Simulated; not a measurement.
# MgHO (doublet): the correlation ladder at scale of all distances = 0.895, 6-31G

Aim: climb from Hartree-Fock through coupled cluster and multireference methods for MgHO (doublet) at one geometry and basis, and see what each rung misses.

Program: an electronic-structure code, Gaussian basis. Level of theory: 6-31G, core rule «outside noble gas», up to 6 orbitals frozen. These are calculated values, not measurements.

Plan: UHF; CCSD(T) on ROHF; CCSD(T) on UHF; BCCD(T) on ROHF; CISD; CCSDT(Q) on ROHF; CCSDT(Q) on UHF; CISDTQ; CCSDTQ on ROHF; CASSCF and MRCISD+Q, 3 electrons in 3 orbitals; CASSCF and NEVPT2, 3 electrons in 3 orbitals; Full CI.

28 further runs of the same task are left out: 8 for a known fault of the program, 20 that didn't finish.

## (1) The system

The geometry derives from a PBE0/def2-TZVP stationary point (not a proven minimum). All distances are scaled together.

3 atoms, charge 0, spin multiplicity 2.

Atoms are counted from 1 here; the program's logs count them from 0.

Bond lengths: O1–Mg2 1.583 Å, O1–H3 0.848 Å. Angles: Mg2–O1–H3 180.0°.

In the tables R marks a restricted open-shell determinant and U an unrestricted one; 'pair' is the active space of 3 electrons in 3 orbitals; energies count from the table's Hartree-Fock row.

## (2) UHF

The input, in.yaml:

```yaml
crystal:
  periodic: [false, false, false]
  atoms:
    - {symbol: O, position_ang: [0.000000, 0.000000, 0.244782]}
    - {symbol: Mg, position_ang: [0.000000, 0.000000, -1.337846]}
    - {symbol: H, position_ang: [0.000000, 0.000000, 1.093063]}
basis:
  gaussian: {orbitals: 6-31G}
magnetization: {spin_polarized: true, initial_magnetization: 1}
hamiltonian: {xc: hf}
output: {orbitals: {seedname: orbitals}}
```

Launch:

```console
dft run in.yaml --threads 1 --pin off --events-out ev --progress --plain --max-ram 2393MiB
```

Standard output:

```text
Functional definition: HF
  name "HF"
  cite "Fock, Z. Phys. 61, 126 (1930) doi:10.1007/BF01340294"
  parent pbe
  exchange = exact_x
  correlation = 0
244 factors; integrals over basis functions are off by at most 4.0e-4 eV
mean field evaluation 1: about -7479.8308 eV, gradient 2.9e1 eV
mean field evaluation 2: about -7479.8601 eV, gradient 2.9e1 eV
mean field evaluation 4: about -7483.4064 eV, gradient 1.7e0 eV
mean field evaluation 8: about -7483.4820 eV, gradient 7.5e-4 eV
mean field -7483.48196964 eV, -275.0128898979 hartree, gradient 2.3e-5 eV, S^2 0.751028; 0 other end points of the search recorded, 0 dependent functions left out
reference -7483.48196964 eV, -275.0128898979 hartree; 11, 10 occupied and 13, 14 virtual orbitals, 244 factors
Total energy: -7483.48196964 eV, -275.0128898979 hartree
```

Wall time 0.72 s (1 thread of Arm Neoverse V1, shared host).

From the report: ⟨S²⟩ of the determinant 0.751 (pure doublet: 0.75).

## (3) CCSD(T) on ROHF

in.yaml: that of step 2 with these lines changed.

```diff
@@ -8,4 +8,4 @@
   gaussian: {orbitals: 6-31G}
-magnetization: {spin_polarized: true, initial_magnetization: 1}
-hamiltonian: {xc: hf}
-output: {orbitals: {seedname: orbitals}}
+magnetization: {spin_polarized: false, initial_magnetization: 1}
+correlation: {method: ccsd_t, electrons: outside_noble_gas}
+output: {forces: true}
```

The command is unchanged.

Standard output, shortened:

```text
Functional definition: HF
  name "HF"
  cite "Fock, Z. Phys. 61, 126 (1930) doi:10.1007/BF01340294"
  parent pbe
[...]
244 factors; integrals over basis functions are off by at most 4.0e-4 eV
[...]
mean field -7483.47686048 eV, -275.0127021400 hartree, gradient 7.8e-6 eV, S^2 0.750000; 0 other end points of the search recorded, 0 dependent functions left out
[...]
6 core orbitals not correlated: weight in the atoms' cores, before any rotation towards them, 0.998 or more for the frozen orbitals, at most 0.001 for the correlated occupied ones
reference -7483.47686048 eV, -275.0127021400 hartree; 5, 4 occupied and 13, 14 virtual orbitals, 244 factors
second order -3.43752930 eV of doubles, -0.00256307 eV of singles
cycle   1  -3.40898749 eV  change    3.1e-2 eV  update   6.3e-2
[...]
cycle  11  -3.55202601 eV  change   -5.3e-7 eV  update   1.8e-6
perturbative correction -0.03999198 eV, -0.0014696783 hartree
[...]
Total energy: -7487.06887848 eV, -275.1447063664 hartree
Atom 0 at     0.000000     0.000000     0.244782 Å, force     0.000000    -0.000000    -1.769160 eV/Å
Atom 1 at     0.000000     0.000000    -1.337846 Å, force     0.000000    -0.000000    -7.159017 eV/Å
Atom 2 at     0.000000     0.000000     1.093063 Å, force    -0.000000    -0.000000     8.928178 eV/Å
Dipole moment:    -0.000000     0.000000     0.033727 e Å
```

Run time: 0.54 s. Hardware: 1 thread of Arm Neoverse V1, shared host.

From the report: correlation -3.5920 eV; T1 0.020; largest double amplitude 0.05.

## (4) CCSD(T) on UHF

in.yaml: that of step 3 with these lines changed.

```diff
@@ -8,3 +8,3 @@
   gaussian: {orbitals: 6-31G}
-magnetization: {spin_polarized: false, initial_magnetization: 1}
+magnetization: {spin_polarized: true, initial_magnetization: 1}
 correlation: {method: ccsd_t, electrons: outside_noble_gas}
```

Launched as before.

Standard output, shortened:

```text
Functional definition: HF
  name "HF"
  cite "Fock, Z. Phys. 61, 126 (1930) doi:10.1007/BF01340294"
  parent pbe
[...]
244 factors; integrals over basis functions are off by at most 4.0e-4 eV
[...]
mean field -7483.48196964 eV, -275.0128898979 hartree, gradient 1.2e-6 eV, S^2 0.751028; 0 other end points of the search recorded, 0 dependent functions left out
6 core orbitals not correlated: weight in the atoms' cores, before any rotation towards them, 0.998 or more for the frozen orbitals, at most 0.001 for the correlated occupied ones
reference -7483.48196964 eV, -275.0128898979 hartree; 5, 4 occupied and 13, 14 virtual orbitals, 244 factors
second order -3.43964480 eV of doubles, -0.00000000 eV of singles
cycle   1  -3.40593628 eV  change    3.4e-2 eV  update   6.3e-2
[...]
cycle  11  -3.54714436 eV  change   -4.4e-7 eV  update   2.3e-6
perturbative correction -0.04035089 eV, -0.0014828678 hartree
[...]
Total energy: -7487.06946489 eV, -275.1447279167 hartree
Atom 0 at     0.000000     0.000000     0.244782 Å, force     0.000000    -0.000000    -1.769026 eV/Å
Atom 1 at     0.000000     0.000000    -1.337846 Å, force     0.000000     0.000000    -7.159302 eV/Å
Atom 2 at     0.000000     0.000000     1.093063 Å, force     0.000000    -0.000000     8.928328 eV/Å
Dipole moment:     0.000000     0.000000     0.033553 e Å
```

Run time: 0.6 s. Hardware: 1 thread of Arm Neoverse V1, shared host.

From the report: ⟨S²⟩ of the determinant 0.751 (pure doublet: 0.75); correlation -3.5875 eV; T1 0.019; largest double amplitude 0.05.

## (5) BCCD(T) on ROHF

in.yaml: that of step 4 with these lines changed.

```diff
@@ -8,4 +8,3 @@
   gaussian: {orbitals: 6-31G}
-magnetization: {spin_polarized: true, initial_magnetization: 1}
-correlation: {method: ccsd_t, electrons: outside_noble_gas}
-output: {forces: true}
+magnetization: {spin_polarized: false, initial_magnetization: 1}
+correlation: {method: bccd_t, electrons: outside_noble_gas}
```

Launched as before.

Standard output, shortened:

```text
Functional definition: HF
  name "HF"
  cite "Fock, Z. Phys. 61, 126 (1930) doi:10.1007/BF01340294"
  parent pbe
[...]
244 factors; integrals over basis functions are off by at most 4.0e-4 eV
[...]
mean field -7483.47686048 eV, -275.0127021400 hartree, gradient 7.8e-6 eV, S^2 0.750000; 0 other end points of the search recorded, 0 dependent functions left out
[...]
6 core orbitals not correlated: weight in the atoms' cores, before any rotation towards them, 0.998 or more for the frozen orbitals, at most 0.001 for the correlated occupied ones
reference -7483.47686048 eV, -275.0127021400 hartree; 5, 4 occupied and 13, 14 virtual orbitals, 244 factors
second order -3.43752930 eV of doubles, -0.00256307 eV of singles
cycle   1  -3.41146171 eV  change    2.9e-2 eV  update   6.3e-2
[...]
cycle  10  -3.53554820 eV  change   -2.8e-6 eV  update   4.3e-6
perturbative correction -0.05819041 eV, -0.0021384583 hartree
Total energy: -7487.07059910 eV, -275.1447695981 hartree
```

It took 0.51 s on 1 thread of Arm Neoverse V1, shared host.

From the report: correlation -3.5937 eV; largest double amplitude 0.05.

## (6) CISD

in.yaml: that of step 5 with these lines changed.

```diff
@@ -9,2 +9,2 @@
 magnetization: {spin_polarized: false, initial_magnetization: 1}
-correlation: {method: bccd_t, electrons: outside_noble_gas}
+correlation: {active_space: {ras: {orbitals: [4, 1, 13], electrons: 9, max_holes: 2, max_particles: 2}, fixed_orbitals: true}}
```

Launched as before.

Standard output:

```text
Functional definition: HF
  name "HF"
  cite "Fock, Z. Phys. 61, 126 (1930) doi:10.1007/BF01340294"
  parent pbe
  exchange = exact_x
  correlation = 0
244 factors; integrals over basis functions are off by at most 4.0e-4 eV
mean field evaluation 1: about -7479.8732 eV, gradient 4.1e1 eV
mean field evaluation 2: about -7479.9020 eV, gradient 4.1e1 eV
mean field evaluation 4: about -7483.4561 eV, gradient 1.3e0 eV
mean field evaluation 8: about -7483.4769 eV, gradient 8.6e-4 eV
mean field -7483.47686048 eV, -275.0127021400 hartree, gradient 7.8e-6 eV, S^2 0.750000; 0 other end points of the search recorded, 0 dependent functions left out
reference -7483.47686048 eV, -275.0127021400 hartree; 11, 10 occupied and 13, 14 virtual orbitals, 244 factors
state -7486.88116391 eV, -275.1378079834 hartree
Total energy: -7486.88116391 eV, -275.1378079834 hartree
```

Run time: 0.63 s. Hardware: 1 thread of Arm Neoverse V1, shared host.

From the report: 2,084 determinants.

## (7) CCSDT(Q) on ROHF

in.yaml: that of step 6 with these lines changed.

```diff
@@ -9,2 +9,2 @@
 magnetization: {spin_polarized: false, initial_magnetization: 1}
-correlation: {active_space: {ras: {orbitals: [4, 1, 13], electrons: 9, max_holes: 2, max_particles: 2}, fixed_orbitals: true}}
+correlation: {method: ccsdt_q, electrons: outside_noble_gas}
```

The command is unchanged.

Standard output, shortened:

```text
Functional definition: HF
  name "HF"
  cite "Fock, Z. Phys. 61, 126 (1930) doi:10.1007/BF01340294"
  parent pbe
[...]
440 factors; integrals over basis functions are off by at most 1.9e-7 eV
[...]
mean field -7483.47695750 eV, -275.0127057052 hartree, gradient 7.9e-6 eV, S^2 0.750000; 0 other end points of the search recorded, 0 dependent functions left out
[...]
6 core orbitals not correlated: weight in the atoms' cores, before any rotation towards them, 0.998 or more for the frozen orbitals, at most 0.001 for the correlated occupied ones
reference -7483.47695750 eV, -275.0127057052 hartree; 5, 4 occupied and 13, 14 virtual orbitals, 440 factors
second order -3.43760680 eV of doubles, -0.00256310 eV of singles
cycle   1  -3.40904409 eV  change    3.1e-2 eV  update   6.7e-2
[...]
cycle  15  -3.59766451 eV  change   -2.5e-7 eV  update   6.0e-7
perturbative correction -0.01131970 eV, -0.0004159915 hartree
Total energy: -7487.08594171 eV, -275.1453334288 hartree
```

Run time: 3.4 s. Hardware: 1 thread of Arm Neoverse V1, shared host.

From the report: correlation -3.6090 eV; T1 0.019; largest double amplitude 0.05.

## (8) CCSDT(Q) on UHF

in.yaml: that of step 7 with these lines changed.

```diff
@@ -8,3 +8,3 @@
   gaussian: {orbitals: 6-31G}
-magnetization: {spin_polarized: false, initial_magnetization: 1}
+magnetization: {spin_polarized: true, initial_magnetization: 1}
 correlation: {method: ccsdt_q, electrons: outside_noble_gas}
```

The command is unchanged.

Standard output, shortened:

```text
Functional definition: HF
  name "HF"
  cite "Fock, Z. Phys. 61, 126 (1930) doi:10.1007/BF01340294"
  parent pbe
[...]
440 factors; integrals over basis functions are off by at most 1.9e-7 eV
[...]
mean field -7483.48206674 eV, -275.0128934662 hartree, gradient 1.2e-6 eV, S^2 0.751028; 0 other end points of the search recorded, 0 dependent functions left out
6 core orbitals not correlated: weight in the atoms' cores, before any rotation towards them, 0.998 or more for the frozen orbitals, at most 0.001 for the correlated occupied ones
reference -7483.48206674 eV, -275.0128934662 hartree; 5, 4 occupied and 13, 14 virtual orbitals, 440 factors
second order -3.43972230 eV of doubles, -0.00000000 eV of singles
cycle   1  -3.40599322 eV  change    3.4e-2 eV  update   6.6e-2
[...]
cycle  15  -3.59302250 eV  change   -2.0e-7 eV  update   6.1e-7
perturbative correction -0.01255914 eV, -0.0004615399 hartree
Total energy: -7487.08764837 eV, -275.1453961474 hartree
```

Wall time 3 s (1 thread of Arm Neoverse V1, shared host).

From the report: ⟨S²⟩ of the determinant 0.751 (pure doublet: 0.75); correlation -3.6056 eV; T1 0.017; largest double amplitude 0.05.

(Continued in part 2 of 2.)
